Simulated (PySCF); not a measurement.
# UBLYP/def2-TZVPPD run of HS (SMILES [SH])

Aim: the energy change on altering one bond length of HS at UBLYP/def2-TZVPPD, from 2 runs. Input form: a Python script.

The results are computed with PySCF 2.14.0.

12 further runs of the same task are left out: 1 that didn't finish, 11 set aside as unsound or not needed.

**1. Starting point**

The species is HS (2 atoms), meant as a doublet with charge 0. SMILES: `[SH]`. Geometry: relaxed at GFN2-xTB.

Bond lengths: S1–H2 1.330 Å.

**2. The energy at UBLYP/def2-TZVPPD**

start.xyz reads:

```xyz
2

S      0.568010    -0.185670     0.292090
H     -0.568010     0.185670    -0.292090
```

run.py reads:

```python
# [SH]
from pyscf import gto, dft

mol = gto.M(
    atom='start.xyz',
    basis='def2-tzvppd',
    verbose=3,
    charge=0,
    spin=1,
    max_memory=1860,
)

mf = dft.UKS(mol, xc='blyp')
mf.conv_tol = 1e-10
mf.grids.level = 5
mf.kernel()
if not mf.converged:
    mf = mf.newton().run(mf.mo_coeff, mf.mo_occ)

e_final = mf.e_tot
print('Final energy', e_final)
```

Run with:

```
OMP_NUM_THREADS=1 python run.py
```

The program printed:

```text
WARN: HOMO -0.262247358052759 >= LUMO -0.26224735805276

converged SCF energy = -398.754635271122  <S^2> = 0.75322987  2S+1 = 2.0032273
Final energy -398.75463527112237
```

Wall time 4.5 s (1 thread of Arm Neoverse V2, shared host); peak memory 0.32 GiB.

**3. The distorted shape, same level**

input.py reads:

```python
from pyscf import gto, dft

mol = gto.Mole()
mol.atom = '''
S    1.476790  -0.482730   0.759416
H   -0.568010   0.185670  -0.292090
'''
mol.verbose = 4
mol.basis = 'def2-tzvppd'
mol.spin = 1
mol.max_memory = 1860
mol.build()

calc0 = dft.UKS(mol)
calc0.xc = 'blyp'
calc0.grids.level = 5
calc0.conv_tol = 1e-10
calc0.kernel()
if not calc0.converged:
    calc0 = calc0.newton().run(calc0.mo_coeff, calc0.mo_occ)

e_tot = calc0.e_tot
print('Final energy', e_tot)
```

Run with:

```
OMP_NUM_THREADS=1 python input.py
```

The program printed:

```text
PySCF version 2.14.0

[INPUT] num. atoms = 2
[INPUT] num. electrons = 17
[INPUT] charge = 0
[INPUT] spin (= nelec alpha-beta = 2S) = 1
[INPUT] symmetry False subgroup None
[INPUT] Mole.unit = angstrom
[INPUT] Symbol           X                Y                Z      unit          X                Y                Z       unit  Magmom
[INPUT]  1 S      1.476790000000  -0.482730000000   0.759416000000 AA    2.790728643496  -0.912227492111   1.435088254613 Bohr   0.0
[INPUT]  2 H     -0.568010000000   0.185670000000  -0.292090000000 AA   -1.073383336014   0.350865449548  -0.551970103724 Bohr   0.0

nuclear repulsion = 3.53595122728479
number of shells = 24
number of NR pGTOs = 91
number of NR cGTOs = 68
basis = def2-tzvppd
ecp = {}

******** <class 'pyscf.dft.uks.UKS'> ********
method = UKS
initial guess = minao
damping factor = 0
level_shift factor = 0
DIIS = <class 'pyscf.scf.diis.CDIIS'>
diis_start_cycle = 1
diis_space = 8
diis_damp = 0
SCF conv_tol = 1e-10
SCF conv_tol_grad = None
SCF max_cycles = 50
direct_scf = True
direct_scf_tol = 1e-13
number electrons alpha = 9  beta = 8
XC library pyscf.dft.libxc version 7.0.0
    S. Lehtola, C. Steigemann, M. J.T. Oliveira, and M. A.L. Marques.,  SoftwareX 7, 1–5 (2018)
XC functionals = blyp
    A. D. Becke.,  Phys. Rev. A 38, 3098 (1988)
    C. Lee, W. Yang, and R. G. Parr.,  Phys. Rev. B 37, 785 (1988)
    B. Miehlich, A. Savin, H. Stoll, and H. Preuss.,  Chem. Phys. Lett. 157, 200 (1989)
radial grids:
    Treutler-Ahlrichs [JCP 102, 346 (1995); DOI:10.1063/1.469408] (M4) radial grids

becke partition: Becke, JCP 88, 2547 (1988); DOI:10.1063/1.454033
pruning grids: <function nwchem_prune>
grids dens level: 5
symmetrized grids: False
atomic radii adjust function: <function treutler_atomic_radii_adjust>
small_rho_cutoff = 0
Set gradient conv threshold to 1e-05
tot grids = 66592
init E= -398.525555801326
[... the frontier-level lines of each cycle are left out ...]


cycle= 1 E= -398.5911413536  delta_E= -0.0656  |g|= 0.189  |ddm|= 0.632
cycle= 2 E= -398.085726668842  delta_E= 0.505  |g|= 0.528  |ddm|= 1.14
cycle= 3 E= -398.568087731874  delta_E= -0.482  |g|= 0.248  |ddm|= 1.14
cycle= 4 E= -398.640369312997  delta_E= -0.0723  |g|= 0.0221  |ddm|= 0.234
cycle= 5 E= -398.640942997361  delta_E= -0.000574  |g|= 0.0158  |ddm|= 0.0428
cycle= 6 E= -398.641597799827  delta_E= -0.000655  |g|= 0.00918  |ddm|= 0.0292
cycle= 7 E= -398.641972191718  delta_E= -0.000374  |g|= 0.00872  |ddm|= 0.0207
cycle= 8 E= -398.640684530177  delta_E= 0.00129  |g|= 0.00722  |ddm|= 0.0771
cycle= 9 E= -398.636735835668  delta_E= 0.00395  |g|= 0.0353  |ddm|= 0.29
cycle= 10 E= -398.637642659321  delta_E= -0.000907  |g|= 0.0314  |ddm|= 0.0752
[... cycles 11 to 40 left out ...]
cycle= 41 E= -398.638959580735  delta_E= 0.000207  |g|= 0.00402  |ddm|= 0.0465
cycle= 42 E= -398.639053984669  delta_E= -9.44e-05  |g|= 0.00363  |ddm|= 0.0199
cycle= 43 E= -398.638992599788  delta_E= 6.14e-05  |g|= 0.00386  |ddm|= 0.0132
cycle= 44 E= -398.639004082246  delta_E= -1.15e-05  |g|= 0.00377  |ddm|= 0.0024
cycle= 45 E= -398.639126323377  delta_E= -0.000122  |g|= 0.00347  |ddm|= 0.0268
cycle= 46 E= -398.639757387  delta_E= -0.000631  |g|= 0.00866  |ddm|= 0.109
cycle= 47 E= -398.639586655112  delta_E= 0.000171  |g|= 0.00849  |ddm|= 0.0277
cycle= 48 E= -398.639636753593  delta_E= -5.01e-05  |g|= 0.00828  |ddm|= 0.0277
cycle= 49 E= -398.639342799934  delta_E= 0.000294  |g|= 0.00574  |ddm|= 0.078
cycle= 50 E= -398.639174329363  delta_E= 0.000168  |g|= 0.00516  |ddm|= 0.0376
SCF not converged.
SCF energy = -398.639174329363 after 50 cycles  <S^2> = 0.80674423  2S+1 = 2.0559613

******** <class 'pyscf.soscf.newton_ah.SecondOrderUKS'> ********
method = SecondOrderUKS
initial guess = minao
damping factor = 0
level_shift factor = 0
DIIS = <class 'pyscf.scf.diis.CDIIS'>
diis_start_cycle = 1
diis_space = 8
diis_damp = 0
SCF conv_tol = 1e-10
SCF conv_tol_grad = None
SCF max_cycles = 50
direct_scf = True
direct_scf_tol = 1e-13
number electrons alpha = 9  beta = 8
XC library pyscf.dft.libxc version 7.0.0
    S. Lehtola, C. Steigemann, M. J.T. Oliveira, and M. A.L. Marques.,  SoftwareX 7, 1–5 (2018)
XC functionals = blyp
    A. D. Becke.,  Phys. Rev. A 38, 3098 (1988)
    C. Lee, W. Yang, and R. G. Parr.,  Phys. Rev. B 37, 785 (1988)
    B. Miehlich, A. Savin, H. Stoll, and H. Preuss.,  Chem. Phys. Lett. 157, 200 (1989)
radial grids:
    Treutler-Ahlrichs [JCP 102, 346 (1995); DOI:10.1063/1.469408] (M4) radial grids

becke partition: Becke, JCP 88, 2547 (1988); DOI:10.1063/1.454033
pruning grids: <function nwchem_prune>
grids dens level: 5
symmetrized grids: False
atomic radii adjust function: <function treutler_atomic_radii_adjust>
small_rho_cutoff = 0
******** <class 'pyscf.dft.uks.UKS'> Newton solver flags ********
SCF tol = 1e-10
conv_tol_grad = None
max. SCF cycles = 50
direct_scf = True
direct_scf_tol = 1e-13
max_cycle_inner = 12
max_stepsize = 0.05
ah_start_tol = 1e+09
ah_level_shift = 0
ah_conv_tol = 1e-12
ah_lindep = 1e-14
ah_start_cycle = 1
ah_max_cycle = 40
ah_grad_trust_region = 2.5
kf_interval = 4
kf_trust_region = 5
canonicalization = True
Set conv_tol_grad to 1e-05
Initial guess E= -398.639174329363  |g|= 0.00515606
macro= 0  E= -398.643723330892  delta_E= -0.004549  |g|= 0.00861391  3 KF 17 JK
macro= 1  E= -398.644327877304  delta_E= -0.000604546  |g|= 0.00115147  3 KF 10 JK
macro= 2  E= -398.64432790716  delta_E= -2.98563e-08  |g|= 6.06375e-06  2 KF 8 JK
macro= 3  E= -398.644327907159  delta_E= 5.68434e-13  |g|= 7.95588e-07  1 KF 2 JK
Canonicalize SCF orbitals
macro X = 4  E=-398.644327907159  |g|= 7.95588e-07  total 10 KF 42 JK
converged SCF energy = -398.644327907159  <S^2> = 1.0693596  2S+1 = 2.2972676
Final energy -398.64432790715927
```

Wall time 31 s (1 thread of Arm Neoverse V2, shared host); peak memory 0.38 GiB.

**4. Summary of results**

Level: UBLYP/def2-TZVPPD.

| quantity | value |
| --- | --- |
| first shape: total energy | -398.75464 Eh |
| first shape: dipole moment | 0.72 D |
| first shape: HOMO energy (highest over α and β) | -6.11 eV |
| first shape: LUMO energy (lowest over α and β) | -5.82 eV |
| first shape: ⟨S²⟩ | 0.753 |
| distorted shape: total energy | -398.64433 Eh |
| distorted shape: dipole moment | 0.57 D |
| distorted shape: HOMO energy (highest over α and β) | -5.99 eV |
| distorted shape: LUMO energy (lowest over α and β) | -5.68 eV |
| distorted shape: ⟨S²⟩ | 1.069 |
| energy change with the S1–H2 bond stretched from 1.330 to 2.395 Å | 3.002 eV |

**Reading.** With the S1–H2 bond stretched from 1.330 to 2.395 Å the energy rises by 3.00 eV (290 kJ/mol). The first shape isn't relaxed at this level, so the change isn't measured from a minimum. ⟨S²⟩ (distorted shape) is 1.07 where a pure doublet has 0.75: the reference is spin-contaminated.
